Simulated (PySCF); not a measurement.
# CS (carbon monosulfide) at RPA/STO-6G

What is the vertical singlet–triplet gap of CS (carbon monosulfide) at RPA/STO-6G? The job is set up through a Python script.

The results are computed with PySCF 2.14.0.

**What was measured.**

NIST CCCBDB quotes, for the gas: dipole moment 1.98 D.

The runs below try to reproduce these values; the comparison stands at the end.

**1. The system as given**

CS: 2 atoms, total charge 0, spin state singlet. SMILES: `[C-]#[S+]`. Geometry: the measured bond length.

Bond lengths: C1–S2 1.535 Å.

**2. A single-point energy at RPA/STO-6G**

File calc.py:

```python
from pyscf import gto
from pyscf.gw.rpa import RPA

mol = gto.M(
    atom='''
C        0.000000       0.000000       0.000000
S        0.000000       0.000000       1.534941
''',
    max_memory=1860,
    basis='sto-6g',
    verbose=3,
    spin=0,
)

myscf = mol.RHF()
myscf.conv_tol = 1e-10
myscf.kernel()
if not myscf.converged:
    myscf = myscf.newton().run(myscf.mo_coeff, myscf.mo_occ)

rpa = RPA(myscf, frozen=6)
rpa.kernel()
e_exx = myscf.e_tot
energy = e_exx + rpa.e_corr
print('E(%s) = %.9f' % ('RPA', energy))
```

Run with:

```console
$ OMP_NUM_THREADS=1 python calc.py
```

What it wrote:

```text
converged SCF energy = -433.834621183563

WARN: Even tempered Gaussians are generated as DF auxbasis for  C S

E(RPA) = -433.944654112412  E_corr = -0.111605763868575  E_hf = -433.833048348543
E(RPA) = -433.946226947
```

Run time: 0.91 s. Hardware: 1 thread of Arm Neoverse V1, shared host; peak memory 0.12 GiB.

**3. The triplet at the same level**

File calc.py:

```python
from pyscf import gto, scf
from pyscf.gw.urpa import URPA

mol = gto.M(
    atom='''
C        0.000000       0.000000       0.000000
S        0.000000       0.000000       1.534941
''',
    basis='sto-6g',
    max_memory=1860,
    spin=2,
    charge=0,
    verbose=4,
)

mf = scf.UHF(mol)
mf.conv_tol = 1e-10
mf.kernel()
if not mf.converged:
    mf = mf.newton().run(mf.mo_coeff, mf.mo_occ)

rpa = URPA(mf, frozen=6)
rpa.kernel()
e_exx = mf.e_tot
energy = e_exx + rpa.e_corr
print('Final energy', energy)
```

Run with:

```console
$ OMP_NUM_THREADS=1 python calc.py
```

What it wrote:

```text
PySCF version 2.14.0

[INPUT] num. atoms = 2
[INPUT] num. electrons = 22
[INPUT] charge = 0
[INPUT] spin (= nelec alpha-beta = 2S) = 2
[INPUT] symmetry False subgroup None
[INPUT] Mole.unit = angstrom
[INPUT] Symbol           X                Y                Z      unit          X                Y                Z       unit  Magmom
[INPUT]  1 C      0.000000000000   0.000000000000   0.000000000000 AA    0.000000000000   0.000000000000   0.000000000000 Bohr   0.0
[INPUT]  2 S      0.000000000000   0.000000000000   1.534941000000 AA    0.000000000000   0.000000000000   2.900618107366 Bohr   0.0

nuclear repulsion = 33.0963940948349
number of shells = 8
number of NR pGTOs = 84
number of NR cGTOs = 14
basis = sto-6g
ecp = {}

******** <class 'pyscf.scf.uhf.UHF'> ********
method = UHF
initial guess = minao
damping factor = 0
level_shift factor = 0
DIIS = <class 'pyscf.scf.diis.CDIIS'>
diis_start_cycle = 1
diis_space = 8
diis_damp = 0
SCF conv_tol = 1e-10
SCF conv_tol_grad = None
SCF max_cycles = 50
direct_scf = True
direct_scf_tol = 1e-13
number electrons alpha = 12  beta = 10
Set gradient conv threshold to 1e-05
init E= -433.708550259847

[... the frontier-level lines of each cycle are left out ...]



cycle= 1 E= -433.701339289283  delta_E= 0.00721  |g|= 0.168  |ddm|= 1.76
cycle= 2 E= -433.724306109889  delta_E= -0.023  |g|= 0.0986  |ddm|= 0.41
cycle= 3 E= -433.735396479539  delta_E= -0.0111  |g|= 0.0492  |ddm|= 0.179
cycle= 4 E= -433.743736905949  delta_E= -0.00834  |g|= 0.0318  |ddm|= 0.199
cycle= 5 E= -433.748702947933  delta_E= -0.00497  |g|= 0.0305  |ddm|= 0.138
cycle= 6 E= -433.751260396024  delta_E= -0.00256  |g|= 0.0307  |ddm|= 0.0688
cycle= 7 E= -433.730642536632  delta_E= 0.0206  |g|= 0.0511  |ddm|= 0.561
cycle= 8 E= -433.727428343524  delta_E= 0.00321  |g|= 0.0541  |ddm|= 0.0982
cycle= 9 E= -433.764106087476  delta_E= -0.0367  |g|= 0.0589  |ddm|= 1.15
cycle= 10 E= -433.756455717063  delta_E= 0.00765  |g|= 0.0705  |ddm|= 0.438
[... cycles 11 to 40 left out ...]
cycle= 41 E= -433.698518247889  delta_E= 0.0175  |g|= 0.0914  |ddm|= 0.298
cycle= 42 E= -433.718702407859  delta_E= -0.0202  |g|= 0.0596  |ddm|= 0.347
cycle= 43 E= -433.729552276545  delta_E= -0.0108  |g|= 0.0443  |ddm|= 0.323
cycle= 44 E= -433.729047538469  delta_E= 0.000505  |g|= 0.0437  |ddm|= 0.0211
cycle= 45 E= -433.716716354091  delta_E= 0.0123  |g|= 0.0549  |ddm|= 0.366
cycle= 46 E= -433.724084525571  delta_E= -0.00737  |g|= 0.0437  |ddm|= 0.191
cycle= 47 E= -433.742834158494  delta_E= -0.0187  |g|= 0.148  |ddm|=  1.3
cycle= 48 E= -433.73934334061  delta_E= 0.00349  |g|= 0.143  |ddm|= 0.249
cycle= 49 E= -433.742182890951  delta_E= -0.00284  |g|= 0.109  |ddm|= 0.21
cycle= 50 E= -433.723618473712  delta_E= 0.0186  |g|= 0.0543  |ddm|= 0.89
SCF not converged.
SCF energy = -433.723618473712 after 50 cycles  <S^2> = 2.1529344  2S+1 = 3.1002802

******** <class 'pyscf.soscf.newton_ah.SecondOrderUHF'> ********
method = SecondOrderUHF
initial guess = minao
damping factor = 0
level_shift factor = 0
DIIS = <class 'pyscf.scf.diis.CDIIS'>
diis_start_cycle = 1
diis_space = 8
diis_damp = 0
SCF conv_tol = 1e-10
SCF conv_tol_grad = None
SCF max_cycles = 50
direct_scf = True
direct_scf_tol = 1e-13
number electrons alpha = 12  beta = 10
******** <class 'pyscf.scf.uhf.UHF'> Newton solver flags ********
SCF tol = 1e-10
conv_tol_grad = None
max. SCF cycles = 50
direct_scf = True
direct_scf_tol = 1e-13
max_cycle_inner = 12
max_stepsize = 0.05
ah_start_tol = 1e+09
ah_level_shift = 0
ah_conv_tol = 1e-12
ah_lindep = 1e-14
ah_start_cycle = 1
ah_max_cycle = 40
ah_grad_trust_region = 2.5
kf_interval = 4
kf_trust_region = 5
canonicalization = True
Set conv_tol_grad to 1e-05
Initial guess E= -433.723618473712  |g|= 0.0542771
macro= 0  E= -433.752312214507  delta_E= -0.0286937  |g|= 0.0292617  3 KF 14 JK
macro= 1  E= -433.76803982221  delta_E= -0.0157276  |g|= 0.0296227  3 KF 12 JK
macro= 2  E= -433.76867574354  delta_E= -0.000635921  |g|= 0.00175342  3 KF 11 JK
macro= 3  E= -433.768676240075  delta_E= -4.96535e-07  |g|= 2.48841e-05  2 KF 8 JK
macro= 4  E= -433.768676240075  delta_E= -5.68434e-14  |g|= 2.97151e-06  1 KF 2 JK
Canonicalize SCF orbitals
macro X = 5  E=-433.768676240075  |g|= 2.97151e-06  total 13 KF 53 JK
converged SCF energy = -433.768676240075  <S^2> = 2.5156875  2S+1 = 3.3260713
ETB for S: l = 0, exps = 0.2968085966 * 2^n , n = 0..15
ETB for S: l = 1, exps = 0.2968085966 * 2^n , n = 0..13
ETB for S: l = 2, exps = 0.2968085966 * 2^n , n = 0..11
ETB for C: l = 0, exps = 0.28737311 * 2^n , n = 0..12
ETB for C: l = 1, exps = 0.28737311 * 2^n , n = 0..10
ETB for C: l = 2, exps = 0.28737311 * 2^n , n = 0..7

WARN: Even tempered Gaussians are generated as DF auxbasis for  S C

******** <class 'pyscf.gw.urpa.URPA'> ********
nocc = (np.int64(6), np.int64(4)), nmo = (8, 8)
frozen orbitals 6
mem_avail = 1735.14  mem_blk = 0.00  auxlen = 204

******** <class 'pyscf.df.df.DF'> ********
auxbasis = auxmol.basis = {'S': [[0, [np.float64(9725.8240933888), 1]], [0, [np.float64(4862.9120466944), 1]], [0, [np.float64(2431.4560233472), 1]], [0, [np.float64(1215.7280116736), 1]], [0, [np.float64(607.8640058368), 1]], [0, [np.float64(303.9320029184), 1]], [0, [np.float64(151.9660014592), 1]], [0, [np.float64(75.9830007296), 1]], [0, [np.float64(37.9915003648), 1]], [0, [np.float64(18.9957501824), 1]], [0, [np.float64(9.4978750912), 1]], [0, [np.float64(4.7489375456), 1]], [0, [np.float64(2.3744687728), 1]], [0, [np.float64(1.1872343864), 1]], [0, [np.float64(0.5936171932), 1]], [0, [np.float64(0.2968085966), 1]], [1, [np.float64(2431.4560233472), 1]], [1, [np.float64(1215.7280116736), 1]], [1, [np.float64(607.8640058368), 1]], [1, [np.float64(303.9320029184), 1]], [1, [np.float64(151.9660014592), 1]], [1, [np.float64(75.9830007296), 1]], [1, [np.float64(37.9915003648), 1]], [1, [np.float64(18.9957501824), 1]], [1, [np.float64(9.4978750912), 1]], [1, [np.float64(4.7489375456), 1]], [1, [np.float64(2.3744687728), 1]], [1, [np.float64(1.1872343864), 1]], [1, [np.float64(0.5936171932), 1]], [1, [np.float64(0.2968085966), 1]], [2, [np.float64(607.8640058368), 1]], [2, [np.float64(303.9320029184), 1]], [2, [np.float64(151.9660014592), 1]], [2, [np.float64(75.9830007296), 1]], [2, [np.float64(37.9915003648), 1]], [2, [np.float64(18.9957501824), 1]], [2, [np.float64(9.4978750912), 1]], [2, [np.float64(4.7489375456), 1]], [2, [np.float64(2.3744687728), 1]], [2, [np.float64(1.1872343864), 1]], [2, [np.float64(0.5936171932), 1]], [2, [np.float64(0.2968085966), 1]]], 'C': [[0, [np.float64(1177.08025856), 1]], [0, [np.float64(588.54012928), 1]], [0, [np.float64(294.27006464), 1]], [0, [np.float64(147.13503232), 1]], [0, [np.float64(73.56751616), 1]], [0, [np.float64(36.78375808), 1]], [0, [np.float64(18.39187904), 1]], [0, [np.float64(9.19593952), 1]], [0, [np.float64(4.59796976), 1]], [0, [np.float64(2.29898488), 1]], [0, [np.float64(1.14949244), 1]], [0, [np.float64(0.57474622), 1]], [0, [np.float64(0.28737311), 1]], [1, [np.float64(294.27006464), 1]], [1, [np.float64(147.13503232), 1]], [1, [np.float64(73.56751616), 1]], [1, [np.float64(36.78375808), 1]], [1, [np.float64(18.39187904), 1]], [1, [np.float64(9.19593952), 1]], [1, [np.float64(4.59796976), 1]], [1, [np.float64(2.29898488), 1]], [1, [np.float64(1.14949244), 1]], [1, [np.float64(0.57474622), 1]], [1, [np.float64(0.28737311), 1]], [2, [np.float64(36.78375808), 1]], [2, [np.float64(18.39187904), 1]], [2, [np.float64(9.19593952), 1]], [2, [np.float64(4.59796976), 1]], [2, [np.float64(2.29898488), 1]], [2, [np.float64(1.14949244), 1]], [2, [np.float64(0.57474622), 1]], [2, [np.float64(0.28737311), 1]]]}
Lowest orbital energy difference: ( 4.1497e-01,  5.3085e-01)
E(URPA) = -433.814077092313  E_corr = -0.0468402762504785  E_hf = -433.767236816063
Final energy -433.81551651632543
```

It took 1.2 s on 1 thread of Arm Neoverse V1, shared host; peak memory 0.12 GiB.

**4. What came out**

At RPA/STO-6G, 6 core orbitals frozen:

| quantity | value |
| --- | --- |
| singlet: total energy | -433.94623 Eh |
| singlet: dipole moment (Hartree–Fock density) | 0.97 D |
| singlet: HOMO energy (Hartree–Fock orbitals) | -9.33 eV |
| singlet: LUMO energy (Hartree–Fock orbitals) | 6.74 eV |
| singlet: HOMO–LUMO gap (Hartree–Fock orbitals) | 16.08 eV |
| singlet: RPA correlation energy (valence) | -111.6 mEh |
| triplet: total energy | -433.81552 Eh |
| triplet: dipole moment (Hartree–Fock density) | 0.44 D |
| triplet: HOMO energy (Hartree–Fock orbitals) (highest over α and β) | -5.01 eV |
| triplet: LUMO energy (Hartree–Fock orbitals) (lowest over α and β) | 6.13 eV |
| triplet: RPA correlation energy (valence) | -46.8 mEh |
| triplet: ⟨S²⟩ | 2.516 |
| vertical energy of the triplet above the singlet | 3.557 eV |

What this shows: At this shape the triplet lies 3.56 eV (82 kcal/mol) above the singlet. Experiment gives 1.98 D for the dipole moment (NIST CCCBDB), so the computed value is 1.01 D (51 %) too low. ⟨S²⟩ (triplet) is 2.52 where a pure triplet has 2.00: the reference is spin-contaminated.
